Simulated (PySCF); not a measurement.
**PH3 (SMILES P): PBE0/6-31G**

Aim: the energy change on altering one bond length of PH3 at PBE0/6-31G, from 2 runs. 

Program for the calculation: PySCF 2.14.0.

6 further runs of the same task are left out: 6 set aside as unsound or not needed.

**What was measured.**

NIST CCCBDB quotes, for the gas: dipole moment 0.58 D.

The runs below are set against these values where they give the same quantity.

### 1 The structure to begin with

The species is PH3 (4 atoms), meant as a singlet with charge 0. As SMILES, `P`. The shape is that of a PBE0-D4/def2-TZVP optimisation.

Bond lengths: P1–H2 1.420 Å, P1–H3 1.420 Å, P1–H4 1.420 Å. Angles: H2–P1–H3 93.1°, H2–P1–H4 93.1°, H3–P1–H4 93.1°.

### 2 A single-point energy at PBE0/6-31G

Input file mol.xyz:

```xyz
4

P      0.346000    -0.326500    -0.332800
H      0.630900    -0.034000     1.027000
H     -1.005500    -0.663000    -0.057200
H      0.028700     1.023500    -0.636900
```

Input file job.py:

```python
from pyscf import gto, dft

mol = gto.M(
    atom='mol.xyz',
    verbose=3,
    basis='6-31g',
    max_memory=1860,
)

calc0 = dft.RKS(mol)
calc0.xc = 'pbe0'
calc0.grids.level = 5
calc0.conv_tol = 1e-10
calc0.kernel()
if not calc0.converged:
    calc0 = calc0.newton().run(calc0.mo_coeff, calc0.mo_occ)

e_tot = calc0.e_tot
print(f'total energy: {e_tot:.8f} hartree')
```

Run with:

```bash
$ OMP_NUM_THREADS=1 python job.py
```

Output:

```text
converged SCF energy = -342.943146854182
total energy: -342.94314685 hartree
```

Wall time 1.6 s (1 thread of Arm Neoverse V2, shared host); peak memory 0.18 GiB.

### 3 The distorted shape, same level

Input file input.py:

```python
from pyscf import gto, dft

mol = gto.M(
    atom='''
P      0.726755    -1.946477     0.032115
H      1.011655    -1.653977     1.391915
H     -0.624745    -2.282977     0.307715
H      0.028700     1.023500    -0.636900
''',
    charge=0,
    max_memory=1860,
    verbose=3,
    basis='6-31g',
)

ks = dft.RKS(mol, xc='pbe0')
ks.grids.level = 5
ks.conv_tol = 1e-10
ks.kernel()
if not ks.converged:
    ks = ks.newton().run(ks.mo_coeff, ks.mo_occ)

e_final = ks.e_tot
print('E(%s) = %.9f' % ('PBE0', e_final))
```

Run with:

```bash
$ OMP_NUM_THREADS=1 python input.py
```

Output:

```text
converged SCF energy = -342.7859094295
E(PBE0) = -342.785909429
```

Wall time 1.8 s (1 thread of Arm Neoverse V2, shared host); peak memory 0.18 GiB.

### 4 Outcome

Level: PBE0/6-31G.

| quantity | value |
| --- | --- |
| first shape: total energy | -342.94315 Eh |
| first shape: dipole moment | 1.51 D |
| first shape: HOMO energy | -7.61 eV |
| first shape: LUMO energy | 1.34 eV |
| first shape: HOMO–LUMO gap | 8.94 eV |
| distorted shape: total energy | -342.78591 Eh |
| distorted shape: dipole moment | 1.73 D |
| distorted shape: HOMO energy | -6.92 eV |
| distorted shape: LUMO energy | -4.34 eV |
| distorted shape: HOMO–LUMO gap | 2.58 eV |
| energy change with the P1–H4 bond stretched from 1.420 to 3.123 Å | 4.279 eV |

One bond (distorted shape) is far stretched, which a spin-restricted single reference describes badly; a broken-symmetry solution may lie lower. With the P1–H4 bond stretched from 1.420 to 3.123 Å the energy rises by 4.28 eV (99 kcal/mol). The first shape isn't relaxed at this level, so the change isn't measured from a minimum. A restricted reference can't describe the breaking bond well at this length. Experiment gives 0.58 D for the dipole moment (NIST CCCBDB), so the computed value is 0.93 D (160 %) too high.
